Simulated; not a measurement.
**How the band gap of SnSe (Pnma, No. 62) moves with the method**

The reference, 0.91 eV (measured, temperature not stated, not corrected to a static lattice, compiled measured gap; kind and temperature not stated; as tabulated in Kothakonda et al. (2022), arXiv:2208.02841), is not set against the levels below, since none of them includes spin–orbit coupling and their gaps are read on the k mesh alone.

```csv
level (code),value (eV),cell (Å³/atom)
LDA,0.43,25.15
PBEsol,___,25.88
PBE-D3(BJ),0.55,26.25
PBE-D4,0.56,26.30
r²SCAN-D4,1.13,27.97
r²SCAN+rVV10,___,27.18
HSE06,1.19,28.28
```

### Question
Some entries are withheld; supply them.

### Answer

- PBEsol, value (eV): 0.48
- r²SCAN+rVV10, value (eV): 0.99

Computed values are for a static lattice. Levels without +SOC have no spin–orbit coupling; where heavier elements are present it shifts gaps, mostly down, and can invert bands.  LDA, PBEsol, PBE-D3(BJ), PBE-D4, r²SCAN-D4, r²SCAN+rVV10, HSE06: the gap is read on the k mesh or supercell of the run alone and can be too large. Values are at the level's own equilibrium cell; HSE06 at the r²SCAN cell. Among the dispersion-corrected runs there was a warning that an interatomic distance lies near a switch of the dispersion term, which can move the cell. K meshes differ between the levels. The program's density-functional and Hartree–Fock values are scalar-relativistic unless marked +SOC, with PAW data made under PBE.
